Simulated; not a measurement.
For 1T (CdI2-type) HfS₂, PBE+SOC (PAW) gives:

| Property | Result |
|---|---|
| lattice parameter a | 3.649 Å |
| lattice parameter c | 6.822 Å |

Question: What does HSE06 (plane waves, PAW) give for the same quantities?

Answer: 
- lattice constant a: 3.649 Å (hardly moves)
- lattice parameter c: 6.679 Å (decreases by 2.1 %)

For comparison: lattice constant a 3.635 Å (measured, temperature not stated, not corrected to a static lattice; as tabulated in Björkman (2014), arXiv:1406.2436); lattice parameter c 5.83 Å (measured, temperature not stated, zero-point anharmonic expansion removed (computed with revB86b-DF2); no thermal correction; as tabulated in Björkman (2014), arXiv:1406.2436).

Changes are worked out from the printed values.

Unless a cell is named, each level is at its own relaxed cell (PBE+SOC 26.22, HSE06 25.67 Å³/atom).

Levels without +SOC leave out spin–orbit coupling, which shifts energies and cells of such heavy elements.

Caveats: for a layered or molecular solid the relaxed cell lies over 5 % above the published volume, where the minimum can be shallow (PBE+SOC, HSE06); the cell comes from a level without a dispersion term, which matters for the spacing of layers, chains or molecules (PBE+SOC, HSE06). The program's density-functional and Hartree–Fock values are scalar-relativistic unless marked +SOC, with PAW data made under PBE.
